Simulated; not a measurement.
**NaH2+ (triplet): inputs that go wrong at scale of all distances = 2.416**

2 inputs are run for NaH2+ (triplet) as typed; the log has to tell whether the result can be used and what must change.

Computed with an electronic-structure code, Gaussian basis. Level: the settings change from run to run.

21 further runs of the same task are left out: 21 that didn't finish. Runs told in other sessions of the task aren't counted.

## 1. The system

The geometry derives from a PBE0/def2-TZVP stationary point (not a proven minimum). All distances are scaled together.

3 atoms, charge 1, spin multiplicity 3.

Atoms are counted from 1 here; the program's logs count them from 0.

No contacts short enough for the rule that draws bonds.

## 2. Try 1

Input file in.yaml:

```yaml
crystal:
  periodic: [false, false, false]
  atoms:
    - {symbol: Na, position_ang: [0.000000, 0.000000, 0.000000]}
    - {symbol: H, position_ang: [0.000000, 0.000000, -6.347798]}
    - {symbol: H, position_ang: [0.000000, 0.000000, 6.347798]}
basis:
  gaussian: {orbitals: x2c-TZVPPall}
total_charge: 1
magnetization: {spin_polarized: false, initial_magnetization: 2}
hamiltonian: {xc: {name: PBE0}}
correlation: {method: ccsd_t, frozen_orbitals: {Na: 0}}
scf: {omitted_lower_state_checks: [cluster_reference]}
```

Command:

```console
dft run in.yaml --threads 1 --pin off --events-out ev --progress --plain --max-ram 2393MiB
```

The log of the run:

```text
Functional definition: PBE0
  name "PBE0"
  cite "Adamo & Barone, J. Chem. Phys. 110, 6158 (1999) doi:10.1063/1.478522"
  cite "Perdew, Burke & Ernzerhof, Phys. Rev. Lett. 77, 3865 (1996) doi:10.1103/PhysRevLett.77.3865"
  parent pbe
  parameter a = 0.25
  parameter kappa = 0.804
  parameter beta = 0.06672455060314922
  exchange = (1 - a)*pbe_x(kappa = kappa, mu = beta*pi^2/3) + a*exact_x
  correlation = pbe_c(beta = beta)
these checks for a lower state are left out or cut short: cluster_reference
Error: "frozen_orbitals" has no count for H
```

Run time: 0.06 s. Hardware: 1 thread of INTEL XEON PLATINUM 8581C at 2.10GHz, shared host.

What is wrong: The run was refused. The frozen-orbital counts are incomplete or too large. Fix: leave frozen_orbitals out, or give each element a count that its core has.

## 3. Try 2

Input file in.yaml:

```yaml
crystal:
  periodic: [false, false, false]
  atoms:
    - {symbol: Na, position_ang: [0.000000, 0.000000, 0.000000]}
    - {symbol: H, position_ang: [0.000000, 0.000000, -6.347798]}
    - {symbol: H, position_ang: [0.000000, 0.000000, 6.347798]}
basis:
  gaussian: {orbitals: def2-SVP}
total_charge: 1
correlation: {active_space: {window: {electrons: 4, orbitals: 4}}}
scf: {lower_state_search: off}
magnetization: {spin_polarized: true, initial_magnetization: 2}
```

Same command.

The log of the run:

```text
Error: invalid value for `correlation.active_space`: it starts from restricted Hartree–Fock orbitals; set hamiltonian.xc: hf without magnetization.spin_polarized
```

Wall time 0.03 s (1 thread of INTEL XEON PLATINUM 8581C at 2.10GHz, shared host).

Diagnosis: The run was refused. An active space is asked on unrestricted orbitals. Cure: drop spin_polarized: true.

## 4. How the runs ended

```
try                 level    ended                                                  cause    time
  1  CCSD(T)/x2c-TZVPPall  refused  the frozen-orbital counts are incomplete or too large  0.06 s
  2  CASSCF(4,4)/def2-SVP  refused      an active space is asked on unrestricted orbitals  0.03 s
```

2 refused.

Hardware for the timed runs behind this: one thread of Intel Xeon Platinum 8581C. The machines were shared, and the program was a development build.
